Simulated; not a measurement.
According to the unnamed program at the LDA level (PAW), SrTiO3 in the cubic perovskite structure (Pm-3m) relaxes to a = 3.855 Å. Sr has 12 nearest neighbours from 2.73 Å (cuboctahedral); Ti has 6 nearest neighbours from 1.93 Å (octahedral). Against the elements it lies at -325 kJ/mol of atoms, with no fitted shifts.

The Kohn–Sham gap is 1.86 eV (indirect). The valence maximum lies at R and the conduction minimum at Γ.

An equation-of-state fit gives a bulk modulus of 202 GPa. The relaxed-ion elastic constants in GPa are C11 = 384, C12 = 111, C44 = 119. The elastic constants imply a Debye temperature near 712 K. Perturbation theory gives ε∞ = 6.30. Born charges are Sr +2.56, Ti +7.32, O -3.29 e. The phonon dispersion is unstable, down to 97i cm⁻¹. Without the LO–TO term the highest mode at Γ lies at 557 cm^-1.

Measured, for comparison: gap (eV) 3.59 [indirect; static lattice; as given in Anna Miglio, Véronique Brousseau-Couture, Emile Godbout et al., npj Computational Materials (2020), arXiv:2011.12765] against 1.86 (no spin–orbit coupling); a (Å) 3.890 [0 K or low temperature; 0 K; as given in D. I. Bilc, R. Orlando, R. Shaltaf et al., Physical Review B (2008), arXiv:0805.0753] against 3.855; ε∞ 5.20 [temperature not stated; as given in Aleksandr Pishtshev, Physica B Condensed Matter (2010), arXiv:1006.0353] against 6.30. The calculation is for a static lattice.

The cell was relaxed with LDA under the symmetry of its start. No spin polarisation was allowed. The references are the lowest solids computed at this level, not always the standard phases (solids in place of the gases). Scalar-relativistic: spin–orbit coupling is off unless named, which matters more the heavier the elements.

Potentials: the earlier of the program's two PAW sets. The files were generated under PBE; for other functionals the program regenerates the frozen cores, and for LDA and PBEsol the local potential too.
